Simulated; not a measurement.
Rock-salt SnTe (cubic form, which distorts at low temperature) was calculated with PBE0 (plane waves, PAW).

Total energies, extrapolated to zero smearing (they compare only within this program, potentials and cutoff):

```tsv
system	energy (eV/atom)
rock-salt SnTe (cubic form, which distorts at low temperature), relaxed	-6505.7983
white tin (β-Sn)	-6027.4626
trigonal Te	-6983.4725
```

Task: Work out the enthalpy of formation per atom.

Result: ΔH_f ≈ ΔE = -6505.7983 − [1 × (-6027.4626) + 1 × (-6983.4725)]/2 = -0.331 eV/atom (0 K, no vibrations). The reference value is -0.315 ± 0.004 eV/atom (measured, 298 K, copied from a table, unchecked, not corrected to a static lattice; as tabulated in Wang et al. (2021), doi:10.1038/s41598-021-94550-5), a difference of -0.016 eV/atom.

Spin–orbit coupling is left out; its size isn't shown.

The PAW data were made under PBE.

Note: symmetry holds this phase in the static calculation, where it need not be a minimum.
